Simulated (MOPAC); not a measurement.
**C5H11N (SMILES NC1CCCC1) at PM6-D3H4X**

Aim: the adiabatic ionisation energy of C5H11N at PM6-D3H4X, from 2 runs. 

Program for the calculation: MOPAC 23.2.5.

8 further runs of the same task are left out: 2 that didn't finish, 6 set aside as unsound or not needed.

**Experimental background.**

From CRC Handbook of Chemistry and Physics, for the gas at 298.15 K: heat of formation -13.1 kcal/mol.

The runs below are set against these values where they give the same quantity.

### Step 1. The structure to begin with

C5H11N has 17 atoms, charge 0, and is taken as a singlet. SMILES: `NC1CCCC1`. All atoms were displaced at random from a relaxed shape. The run starts from this shape.

Some bond lengths: N1–C2 1.445 Å, C2–C3 1.571 Å, C3–C4 1.537 Å, C4–C5 1.540 Å, C2–C6 1.510 Å, C5–C6 1.542 Å, N1–H7 1.041 Å, N1–H8 1.013 Å, C2–H9 1.093 Å, C3–H10 1.083 Å, C3–H11 1.092 Å, C4–H12 1.109 Å, C4–H13 1.097 Å, C5–H14 1.097 Å, C5–H15 1.088 Å, C6–H16 1.103 Å. Some angles: N1–C2–C3 115.8°, N1–C2–C6 112.5°, C3–C2–C6 102.3°, C2–C3–C4 102.8°, C3–C4–C5 107.4°, C4–C5–C6 105.0°, C2–C6–C5 105.4°, N1–C2–H9 107.6°, C3–C2–H9 107.8°, C6–C2–H9 110.6°.

### Step 2. A geometry optimisation at PM6-D3H4X

mol.mop reads:

```
DISP GNORM=0.01 BONDS EF GRADIENTS CYCLES=300 PM6-D3H4X THREADS=1 AUX(PRECISION=6)
PM6-D3H4X optimise

N      0.057285    -2.003135     1.064362
C      0.261222    -0.621060     0.693946
C      0.840325    -0.377215    -0.745489
C      0.505475     1.101179    -1.000395
C     -0.695382     1.461557    -0.106447
C     -1.027612     0.164650     0.659360
H      0.966347    -2.511304     1.058461
H     -0.566474    -2.462946     0.411464
H      0.958761    -0.185085     1.413198
H      0.306732    -1.016108    -1.437780
H      1.907026    -0.602663    -0.806148
H      1.386934     1.726942    -0.751196
H      0.314454     1.271095    -2.066811
H     -1.543433     1.807156    -0.710537
H     -0.410793     2.236960     0.601251
H     -1.783582    -0.423883     0.113035
H     -1.420242     0.374617     1.667127
```

The run is started by

```bash
$ mopac mol.mop
```

mol.out:

```text
MOPAC v23.2.5
PM6-D3H4X CALCULATION RESULTS

 *  PM6-D3H4   - CORRECT DISPERSION AND HYDROGEN BOND TERMS USING THE D3H4 METHOD
 *  EF         - USE EF ROUTINE FOR MINIMUM SEARCH
 *  THREADS=1  - MULTI-THREADING NOT USED
 *  CYCLES=    - DO A MAXIMUM OF 300 STEPS
 *  GNORM      - EXIT WHEN GRADIENT NORM DROPS BELOW 0.010
 *  AUX        - OUTPUT AUXILIARY INFORMATION
 *  GRADIENTS  - ALL GRADIENTS TO BE PRINTED
 *  DISP       - PRINT DISPERSION AND HYDROGEN BOND ENERGIES
 *  BONDS      - FINAL BOND-ORDER MATRIX TO BE PRINTED
DISP GNORM=0.01 BONDS EF GRADIENTS CYCLES=300 PM6-D3H4X THREADS=1 AUX(PRECISION=6)
 PM6-D3H4X optimise

   ATOM   CHEMICAL          X               Y               Z
  NUMBER   SYMBOL      (ANGSTROMS)     (ANGSTROMS)     (ANGSTROMS)

     1       N          0.05728500  *  -2.00313500  *   1.06436200  *
     2       C          0.26122200  *  -0.62106000  *   0.69394600  *
     3       C          0.84032500  *  -0.37721500  *  -0.74548900  *
     4       C          0.50547500  *   1.10117900  *  -1.00039500  *
     5       C         -0.69538200  *   1.46155700  *  -0.10644700  *
     6       C         -1.02761200  *   0.16465000  *   0.65936000  *
     7       H          0.96634700  *  -2.51130400  *   1.05846100  *
     8       H         -0.56647400  *  -2.46294600  *   0.41146400  *
     9       H          0.95876100  *  -0.18508500  *   1.41319800  *
    10       H          0.30673200  *  -1.01610800  *  -1.43778000  *
    11       H          1.90702600  *  -0.60266300  *  -0.80614800  *
    12       H          1.38693400  *   1.72694200  *  -0.75119600  *
    13       H          0.31445400  *   1.27109500  *  -2.06681100  *
    14       H         -1.54343300  *   1.80715600  *  -0.71053700  *
    15       H         -0.41079300  *   2.23696000  *   0.60125100  *
    16       H         -1.78358200  *  -0.42388300  *   0.11303500  *
    17       H         -1.42024200  *   0.37461700  *   1.66712700  *

          CARTESIAN COORDINATES

    NO.       ATOM           X           Y           Z

     1         N          0.0573     -2.0031      1.0644
     2         C          0.2612     -0.6211      0.6939
     3         C          0.8403     -0.3772     -0.7455
     4         C          0.5055      1.1012     -1.0004
     5         C         -0.6954      1.4616     -0.1064
     6         C         -1.0276      0.1646      0.6594
     7         H          0.9663     -2.5113      1.0585
     8         H         -0.5665     -2.4629      0.4115
     9         H          0.9588     -0.1851      1.4132
    10         H          0.3067     -1.0161     -1.4378
    11         H          1.9070     -0.6027     -0.8061
    12         H          1.3869      1.7269     -0.7512
    13         H          0.3145      1.2711     -2.0668
    14         H         -1.5434      1.8072     -0.7105
    15         H         -0.4108      2.2370      0.6013
    16         H         -1.7836     -0.4239      0.1130
    17         H         -1.4202      0.3746      1.6671

           Empirical Formula: C5 H11 N  =    17 atoms

      MOLECULAR POINT GROUP   :   C1

      RHF CALCULATION, NO. OF DOUBLY OCCUPIED LEVELS = 18

          Geometry optimization using EF

          DIAGONAL MATRIX USED AS START HESSIAN

 CYCLE:     1 TIME:   0.008 TIME LEFT:  2.00D  GRAD.:    74.990 HEAT: -3.975297
 CYCLE:     2 TIME:   0.000 TIME LEFT:  2.00D  GRAD.:    74.048 HEAT: -5.067622
 CYCLE:     3 TIME:   0.000 TIME LEFT:  2.00D  GRAD.:    57.247 HEAT: -5.436556
 CYCLE:     4 TIME:   0.008 TIME LEFT:  2.00D  GRAD.:    27.741 HEAT: -6.681282
 CYCLE:     5 TIME:   0.000 TIME LEFT:  2.00D  GRAD.:    16.141 HEAT: -6.988723
 CYCLE:     6 TIME:   0.008 TIME LEFT:  2.00D  GRAD.:    19.566 HEAT: -6.997692
 CYCLE:     7 TIME:   0.000 TIME LEFT:  2.00D  GRAD.:    20.400 HEAT: -7.060105
 CYCLE:     8 TIME:   0.000 TIME LEFT:  2.00D  GRAD.:    15.723 HEAT: -7.151010
 CYCLE:     9 TIME:   0.000 TIME LEFT:  2.00D  GRAD.:     9.254 HEAT: -7.247563
 CYCLE:    10 TIME:   0.008 TIME LEFT:  2.00D  GRAD.:    11.193 HEAT: -7.265428
[... 131 lines of further cycles ...]
 CYCLE:   142 TIME:   0.008 TIME LEFT:  2.00D  GRAD.:     0.159 HEAT: -8.262789
 CYCLE:   143 TIME:   0.000 TIME LEFT:  2.00D  GRAD.:     0.090 HEAT: -8.262810
 CYCLE:   144 TIME:   0.000 TIME LEFT:  2.00D  GRAD.:     0.051 HEAT: -8.262821
 CYCLE:   145 TIME:   0.000 TIME LEFT:  2.00D  GRAD.:     0.055 HEAT: -8.262813
 CYCLE:   146 TIME:   0.008 TIME LEFT:  2.00D  GRAD.:     0.038 HEAT: -8.262812
 CYCLE:   147 TIME:   0.000 TIME LEFT:  2.00D  GRAD.:     0.032 HEAT: -8.262815
 CYCLE:   148 TIME:   0.000 TIME LEFT:  2.00D  GRAD.:     0.013 HEAT: -8.262815
 CYCLE:   149 TIME:   0.000 TIME LEFT:  2.00D  GRAD.:     0.011 HEAT: -8.262814
 CYCLE:   150 TIME:   0.008 TIME LEFT:  2.00D  GRAD.:     0.013 HEAT: -8.262813
 CYCLE:   151 TIME:   0.000 TIME LEFT:  2.00D  GRAD.:     0.010 HEAT: -8.262812

     GRADIENT =  0.00951 IS LESS THAN CUTOFF =  0.01000

 -------------------------------------------------------------------------------
 DISP GNORM=0.01 BONDS EF GRADIENTS CYCLES=300 PM6-D3H4X THREADS=1 AUX(PRECISION=6)
 PM6-D3H4X optimise

     GEOMETRY OPTIMISED USING EIGENVECTOR FOLLOWING (EF).
     SCF FIELD WAS ACHIEVED

                              PM6-D3H4X CALCULATION

          FINAL HEAT OF FORMATION =         -8.26281 KCAL/MOL =     -34.57161 KJ/MOL

          TOTAL ENERGY            =     -21727.79537 KCAL/MOL = ELECTRONIC ENERGY + CORE-CORE REPULSION
          ENERGY OF ATOMS         =      21711.07702 KCAL/MOL
                              SUM =        -16.71835 KCAL/MOL
          DISPERSION ENERGY       =         -2.22132 KCAL/MOL
          H - H CORRECTION ENERGY =         10.67685 KCAL/MOL
                              SUM =         -8.26281 KCAL/MOL = FINAL HEAT OF FORMATION

          TOTAL ENERGY            =       -942.20638 EV
          ELECTRONIC ENERGY       =      -4383.79088 EV
          CORE-CORE REPULSION     =       3441.58450 EV
          COSMO AREA              =        133.68 SQUARE ANGSTROMS
          COSMO VOLUME            =        126.85 CUBIC ANGSTROMS

          GRADIENT NORM           =          0.00951          =       0.00231 PER ATOM
          IONIZATION POTENTIAL    =          9.243653 EV
          HOMO LUMO ENERGIES (EV) =         -9.244  3.506
          NO. OF FILLED LEVELS    =         18
          MOLECULAR WEIGHT        =         85.1486         POINT GROUP:  C1

          MOLECULAR DIMENSIONS (Angstroms)

            Atom       Atom       Distance
            H    15    H     7     5.23455
            H    16    H    13     4.08230
            H    14    H    11     3.22926

          SCF CALCULATIONS        =        167

          WALL-CLOCK TIME         =      0.344 SECONDS
          COMPUTATION TIME        =      0.339 SECONDS

       FINAL  POINT  AND  DERIVATIVES

   PARAMETER     ATOM    TYPE            VALUE        GRADIENT
      1          1  N    CARTESIAN X    -0.311650     -0.003491  KCAL/ANGSTROM
      2          1  N    CARTESIAN Y    -2.015027      0.000540  KCAL/ANGSTROM
      3          1  N    CARTESIAN Z     0.609625      0.000286  KCAL/ANGSTROM
      4          2  C    CARTESIAN X     0.343166      0.000563  KCAL/ANGSTROM
      5          2  C    CARTESIAN Y    -0.687559     -0.001327  KCAL/ANGSTROM
      6          2  C    CARTESIAN Z     0.759403     -0.000407  KCAL/ANGSTROM
      7          3  C    CARTESIAN X     1.133269     -0.000691  KCAL/ANGSTROM
      8          3  C    CARTESIAN Y    -0.221233     -0.003110  KCAL/ANGSTROM
      9          3  C    CARTESIAN Z    -0.500934     -0.002304  KCAL/ANGSTROM
     10          4  C    CARTESIAN X     0.439889      0.001634  KCAL/ANGSTROM
     11          4  C    CARTESIAN Y     1.047926     -0.000025  KCAL/ANGSTROM
     12          4  C    CARTESIAN Z    -1.035557      0.000024  KCAL/ANGSTROM
     13          5  C    CARTESIAN X    -0.910147      0.002099  KCAL/ANGSTROM
     14          5  C    CARTESIAN Y     1.161255      0.001927  KCAL/ANGSTROM
     15          5  C    CARTESIAN Z    -0.298714      0.002556  KCAL/ANGSTROM
     16          6  C    CARTESIAN X    -0.727738      0.002111  KCAL/ANGSTROM
     17          6  C    CARTESIAN Y     0.400959      0.001245  KCAL/ANGSTROM
     18          6  C    CARTESIAN Z     1.025688      0.001068  KCAL/ANGSTROM
     19          7  H    CARTESIAN X     0.382663     -0.001551  KCAL/ANGSTROM
     20          7  H    CARTESIAN Y    -2.744590      0.000809  KCAL/ANGSTROM
     21          7  H    CARTESIAN Z     0.413864     -0.000228  KCAL/ANGSTROM
     22          8  H    CARTESIAN X    -1.025543     -0.001290  KCAL/ANGSTROM
     23          8  H    CARTESIAN Y    -1.990495      0.001105  KCAL/ANGSTROM
     24          8  H    CARTESIAN Z    -0.127399      0.000751  KCAL/ANGSTROM
     25          9  H    CARTESIAN X     1.033736      0.001392  KCAL/ANGSTROM
     26          9  H    CARTESIAN Y    -0.768718     -0.001022  KCAL/ANGSTROM
     27          9  H    CARTESIAN Z     1.636324     -0.000812  KCAL/ANGSTROM
     28         10  H    CARTESIAN X     1.135106     -0.001720  KCAL/ANGSTROM
     29         10  H    CARTESIAN Y    -1.012320     -0.000470  KCAL/ANGSTROM
     30         10  H    CARTESIAN Z    -1.279871     -0.000322  KCAL/ANGSTROM
     31         11  H    CARTESIAN X     2.185510     -0.000531  KCAL/ANGSTROM
     32         11  H    CARTESIAN Y     0.002582     -0.002258  KCAL/ANGSTROM
     33         11  H    CARTESIAN Z    -0.225322     -0.000781  KCAL/ANGSTROM
     34         12  H    CARTESIAN X     1.065386      0.000866  KCAL/ANGSTROM
     35         12  H    CARTESIAN Y     1.941390     -0.000324  KCAL/ANGSTROM
     36         12  H    CARTESIAN Z    -0.812996      0.000163  KCAL/ANGSTROM
     37         13  H    CARTESIAN X     0.285451     -0.001274  KCAL/ANGSTROM
     38         13  H    CARTESIAN Y     0.983741     -0.000463  KCAL/ANGSTROM
     39         13  H    CARTESIAN Z    -2.133290     -0.001158  KCAL/ANGSTROM
     40         14  H    CARTESIAN X    -1.713335     -0.000956  KCAL/ANGSTROM
     41         14  H    CARTESIAN Y     0.682448      0.001376  KCAL/ANGSTROM
     42         14  H    CARTESIAN Z    -0.902195     -0.000238  KCAL/ANGSTROM
     43         15  H    CARTESIAN X    -1.180473      0.001498  KCAL/ANGSTROM
     44         15  H    CARTESIAN Y     2.222726      0.000101  KCAL/ANGSTROM
     45         15  H    CARTESIAN Z    -0.118059      0.000241  KCAL/ANGSTROM
     46         16  H    CARTESIAN X    -1.681946     -0.000643  KCAL/ANGSTROM
     47         16  H    CARTESIAN Y    -0.053811      0.000746  KCAL/ANGSTROM
     48         16  H    CARTESIAN Z     1.371768      0.000775  KCAL/ANGSTROM
     49         17  H    CARTESIAN X    -0.357028      0.001986  KCAL/ANGSTROM
     50         17  H    CARTESIAN Y     1.091998      0.001151  KCAL/ANGSTROM
     51         17  H    CARTESIAN Z     1.814758      0.000386  KCAL/ANGSTROM

   ATOM   CHEMICAL          X               Y               Z
  NUMBER   SYMBOL      (ANGSTROMS)     (ANGSTROMS)     (ANGSTROMS)

     1       N         -0.31165031  *  -2.01502727  *   0.60962488  *
     2       C          0.34316601  *  -0.68755858  *   0.75940318  *
     3       C          1.13326922  *  -0.22123349  *  -0.50093378  *
     4       C          0.43988927  *   1.04792623  *  -1.03555726  *
     5       C         -0.91014699  *   1.16125549  *  -0.29871429  *
     6       C         -0.72773766  *   0.40095942  *   1.02568825  *
     7       H          0.38266338  *  -2.74458972  *   0.41386369  *
     8       H         -1.02554311  *  -1.99049495  *  -0.12739948  *
     9       H          1.03373595  *  -0.76871795  *   1.63632366  *
    10       H          1.13510601  *  -1.01232040  *  -1.27987069  *
    11       H          2.18551040  *   0.00258206  *  -0.22532243  *
    12       H          1.06538552  *   1.94138984  *  -0.81299574  *
    13       H          0.28545141  *   0.98374062  *  -2.13329010  *
    14       H         -1.71333520  *   0.68244752  *  -0.90219496  *
    15       H         -1.18047321  *   2.22272621  *  -0.11805885  *
    16       H         -1.68194613  *  -0.05381131  *   1.37176826  *
    17       H         -0.35702836  *   1.09199818  *   1.81475838  *

                             CARTESIAN COORDINATES

   1    N       -0.311650307    -2.015027273     0.609624876
   2    C        0.343166009    -0.687558577     0.759403182
   3    C        1.133269216    -0.221233487    -0.500933784
   4    C        0.439889268     1.047926231    -1.035557257
   5    C       -0.910146991     1.161255486    -0.298714294
   6    C       -0.727737659     0.400959418     1.025688248
   7    H        0.382663384    -2.744589723     0.413863689
   8    H       -1.025543115    -1.990494946    -0.127399479
   9    H        1.033735947    -0.768717954     1.636323659
  10    H        1.135106007    -1.012320401    -1.279870690
  11    H        2.185510398     0.002582062    -0.225322431
  12    H        1.065385515     1.941389841    -0.812995739
  13    H        0.285451408     0.983740622    -2.133290103
  14    H       -1.713335199     0.682447517    -0.902194959
  15    H       -1.180473207     2.222726207    -0.118058846
  16    H       -1.681946132    -0.053811314     1.371768264
  17    H       -0.357028359     1.091998180     1.814758379

           Empirical Formula: C5 H11 N  =    17 atoms

      MOLECULAR POINT GROUP   :   C1

                  EIGENVALUES
 -31.01163 -28.40425 -24.75766 -23.90942 -19.55134 -19.31443 -17.33653 -16.23270
 -15.43088 -14.31491 -14.18623 -12.85319 -12.07752 -11.91215 -11.83768 -11.51112
 -11.26643  -9.24365   3.50576   3.70805   3.83026   4.27114   4.82490   4.94905
   5.32567   5.67951   5.70537   6.10262   6.19393   6.24760   6.31567   6.37445
   6.43598   6.59763   7.16206

              NET ATOMIC CHARGES AND DIPOLE CONTRIBUTIONS

  ATOM NO.   TYPE          CHARGE      No. of ELECS.   s-Pop       p-Pop
    1          N          -0.567939        5.5679     1.60085     3.96709
    2          C           0.081015        3.9190     1.09694     2.82205
    3          C          -0.348760        4.3488     1.10926     3.23950
    4          C          -0.240162        4.2402     1.09245     3.14771
    5          C          -0.254270        4.2543     1.09351     3.16076
    6          C          -0.295060        4.2951     1.10135     3.19371
    7          H           0.214404        0.7856     0.78560
    8          H           0.217789        0.7822     0.78221
    9          H           0.119133        0.8809     0.88087
   10          H           0.135142        0.8649     0.86486
   11          H           0.138368        0.8616     0.86163
   12          H           0.128499        0.8715     0.87150
   13          H           0.125565        0.8744     0.87444
   14          H           0.128909        0.8711     0.87109
   15          H           0.128590        0.8714     0.87141
   16          H           0.151854        0.8481     0.84815
   17          H           0.136921        0.8631     0.86308
 DIPOLE           X         Y         Z       TOTAL
 POINT-CHG.     0.401     0.666    -0.400     0.875
 HYBRID         0.386    -0.049    -1.102     1.169
 SUM            0.787     0.617    -1.502     1.805

          ATOMIC ORBITAL ELECTRON POPULATIONS

     Atom    s        px        py        pz
    1  N   1.60085   1.25852   1.13443   1.57414
    2  C   1.09694   0.96212   0.86691   0.99301
    3  C   1.10926   1.09733   1.06521   1.07696
    4  C   1.09245   1.01932   1.04364   1.08475
    5  C   1.09351   1.03859   1.10190   1.02027
    6  C   1.10135   1.09734   1.05234   1.04402
    7  H   0.78560
    8  H   0.78221
    9  H   0.88087
   10  H   0.86486
   11  H   0.86163
   12  H   0.87150
   13  H   0.87444
   14  H   0.87109
   15  H   0.87141
   16  H   0.84815
   17  H   0.86308

          BONDING CONTRIBUTION OF EACH M.O.

  1.6105  1.8037  1.9560  1.8721  1.9572  1.9465  1.9543  1.9788  1.9662  1.9988
  1.9308  1.7989  2.0172  2.0110  2.0002  2.0050  1.9758  0.6660 -1.9365 -1.9829
 -1.9993 -1.9661 -2.0408 -2.0006 -1.9545 -1.9581 -1.9434 -1.9663 -1.9741 -1.9423
 -1.9851 -1.9675 -1.9713 -1.9551 -1.9049

            (VALENCIES)   BOND ORDERS

     1  N     (2.906)     2  C 0.992     7  H 0.936     8  H 0.936     3  C 0.024

     2  C     (3.946)     1  N 0.992     6  C 0.990     3  C 0.971     9  H 0.967

     3  C     (3.958)     4  C 1.001    11  H 0.972    10  H 0.972     2  C 0.971     1  N 0.024

     4  C     (3.966)     3  C 1.001     5  C 1.000    12  H 0.976    13  H 0.975

     5  C     (3.966)     6  C 1.002     4  C 1.000    14  H 0.975    15  H 0.974

     6  C     (3.959)     5  C 1.002     2  C 0.990    17  H 0.971    16  H 0.965

     7  H     (0.954)     1  N 0.936

     8  H     (0.953)     1  N 0.936

     9  H     (0.986)     2  C 0.967

    10  H     (0.982)     3  C 0.972

    11  H     (0.981)     3  C 0.972

    12  H     (0.983)     4  C 0.976

    13  H     (0.984)     4  C 0.975

    14  H     (0.983)     5  C 0.975

    15  H     (0.983)     5  C 0.974

    16  H     (0.977)     6  C 0.965

    17  H     (0.981)     6  C 0.971

 *                    *
 * JOB ENDED NORMALLY *
 *                    *

 TOTAL JOB TIME:             0.35 SECONDS

 == MOPAC DONE ==
```

Wall time 0.36 s (1 thread of Arm Neoverse V2, shared host).

Step by step:

| step | energy from the first frame kept (eV) | largest force (eV/Å) |
| --- | --- | --- |
| 0 | 0.0000 | 1.6667 |
| 7 | -0.1377 | 0.3509 |
| 14 | -0.1507 | 0.1016 |
| 21 | -0.1678 | 0.1294 |
| 28 | -0.1759 | 0.0317 |
| 35 | -0.1766 | 0.0068 |
| 42 | -0.1767 | 0.0065 |
| 49 | -0.1767 | 0.0005 |
| 56 | -0.1767 | 0.0009 |
| 63 | -0.1767 | 0.0022 |
| 70 | -0.1767 | 0.0167 |
| 77 | -0.1768 | 0.0200 |
| 84 | -0.1770 | 0.0199 |
| 91 | -0.1782 | 0.0558 |
| 98 | -0.1810 | 0.0378 |
| 105 | -0.1839 | 0.0317 |
| 112 | -0.1851 | 0.0510 |
| 119 | -0.1859 | 0.0105 |
| 126 | -0.1859 | 0.0018 |
| 133 | -0.1859 | 0.0027 |
| 140 | -0.1857 | 0.0373 |
| 147 | -0.1859 | 0.0002 |
| 150 | -0.1859 | 0.0002 |

After the run. Some bond lengths: N1–C2 1.488 Å, C2–C3 1.559 Å, C3–C4 1.542 Å, C4–C5 1.542 Å, C2–C6 1.550 Å, C5–C6 1.538 Å, N1–H7 1.026 Å, N1–H8 1.026 Å, C2–H9 1.119 Å, C3–H10 1.110 Å, C3–H11 1.111 Å, C4–H12 1.113 Å, C4–H13 1.110 Å, C5–H14 1.113 Å, C5–H15 1.110 Å, C6–H16 1.112 Å. Some angles: N1–C2–C3 114.1°, N1–C2–C6 109.9°, C3–C2–C6 106.2°, C2–C3–C4 107.4°, C3–C4–C5 106.8°, C4–C5–C6 105.7°, C2–C6–C5 106.3°, N1–C2–H9 106.6°, C3–C2–H9 110.0°, C6–C2–H9 110.0°.

(Continued in part 2 of 2.)
